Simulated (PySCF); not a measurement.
H$_{3}$N, charge -1, doublet, at the geometry of the source list (a state made from the parent by changing its charge; the spin is typed, not shown lowest) (in this run its highest filled SCF level lies above zero, so its values depend strongly on the basis, on diffuse functions most of all); PySCF with REVPBE/STO-3G.

Here is a job for PySCF.
```python
from pyscf import gto, scf, dft

mol = gto.M(
    atom='''
N     0.00090000   -0.00390000    0.27590000
H    -0.58120000   -0.74240000   -0.10050000
H    -0.35390000    0.87610000   -0.07850000
H     0.93420000   -0.12990000   -0.09690000
''',
    basis='sto-3g',
    charge=-1,
    spin=1,
    verbose=4,
)

mf = dft.UKS(mol)
mf.xc = 'revpbe'
mf.grids.atom_grid = (99, 590)
mf.grids.prune = None
mf.kernel()
```

It wrote (shortened):

```
PySCF version 2.14.0

[INPUT] verbose = 4
[INPUT] num. atoms = 4
[INPUT] num. electrons = 11
[INPUT] charge = -1
[INPUT] spin (= nelec alpha-beta = 2S) = 1
[INPUT] symmetry False subgroup None
[INPUT] Mole.unit = angstrom
[INPUT] Symbol           X                Y                Z      unit          X                Y                Z       unit  Magmom
[INPUT]  1 N      0.000900000000  -0.003900000000   0.275900000000 AA    0.001700753512  -0.007369931886   0.521375437768 Bohr   0.0
[INPUT]  2 H     -0.581200000000  -0.742400000000  -0.100500000000 AA   -1.098308823597  -1.402932674877  -0.189917475519 Bohr   0.0
[INPUT]  3 H     -0.353900000000   0.876100000000  -0.078500000000 AA   -0.668774075484   1.655589057731  -0.148343500778 Bohr   0.0
[INPUT]  4 H      0.934200000000  -0.129900000000  -0.096900000000 AA    1.765382145569  -0.245475423581  -0.183114461470 Bohr   0.0

nuclear repulsion = 11.9428298737218
number of shells = 6
number of NR pGTOs = 24
number of NR cGTOs = 8
basis = sto-3g
ecp = {}

******** <class 'pyscf.dft.uks.UKS'> ********
method = UKS
initial guess = minao
damping factor = 0
level_shift factor = 0
DIIS = <class 'pyscf.scf.diis.CDIIS'>
diis_start_cycle = 1
diis_space = 8
diis_damp = 0
SCF conv_tol = 1e-09
SCF conv_tol_grad = None
SCF max_cycles = 50
direct_scf = True
direct_scf_tol = 1e-13
number electrons alpha = 6  beta = 5
XC library pyscf.dft.libxc version 7.1.2
    S. Lehtola, C. Steigemann, M. J. T. Oliveira, and M. A. L. Marques,  SoftwareX 7, 1–5 (2018)
XC functionals = revpbe
    Y. Zhang and W. Yang,  Phys. Rev. Lett. 80, 890 (1998)
    J. P. Perdew, K. Burke, and M. Ernzerhof,  Phys. Rev. Lett. 77, 3865 (1996)
    J. P. Perdew, K. Burke, and M. Ernzerhof,  Phys. Rev. Lett. 78, 1396 (1997)
radial grids:
    Treutler-Ahlrichs [JCP 102, 346 (1995); DOI:10.1063/1.469408] (M4) radial grids

becke partition: Becke, JCP 88, 2547 (1988); DOI:10.1063/1.454033
pruning grids: None
grids dens level: 3
symmetrized grids: False
atomic radii adjust function: <function treutler_atomic_radii_adjust>
User specified grid scheme (99, 590)
small_rho_cutoff = 0
Set gradient conv threshold to 3.16228e-05
tot grids = 233640
init E= -55.743981290768

cycle= 1 E= -55.1294248946571  delta_E= 0.615  |g|= 0.367  |ddm|= 3.22
cycle= 2 E= -55.1518275703732  delta_E= -0.0224  |g|= 0.314  |ddm|= 0.929
cycle= 3 E= -55.2201619964799  delta_E= -0.0683  |g|= 0.00234  |ddm|= 0.444
cycle= 4 E= -55.2201663022802  delta_E= -4.31e-06  |g|= 0.000191  |ddm|= 0.00366
cycle= 5 E= -55.2201663539937  delta_E= -5.17e-08  |g|= 5.9e-05  |ddm|= 0.000992
cycle= 6 E= -55.2201663540742  delta_E= -8.05e-11  |g|= 5.82e-05  |ddm|= 0.00115
cycle= 7 E= -55.220166359319  delta_E= -5.24e-09  |g|= 2.57e-07  |ddm|= 0.000579
cycle= 8 E= -55.220166359319  delta_E= -5.68e-14  |g|= 4.9e-09  |ddm|= 5.52e-07
Extra cycle  E= -55.220166359319  delta_E= 2.84e-14  |g|= 7.38e-09  |ddm|= 1.14e-07
converged SCF energy = -55.220166359319  <S^2> = 0.75043485  2S+1 = 2.0004348
```
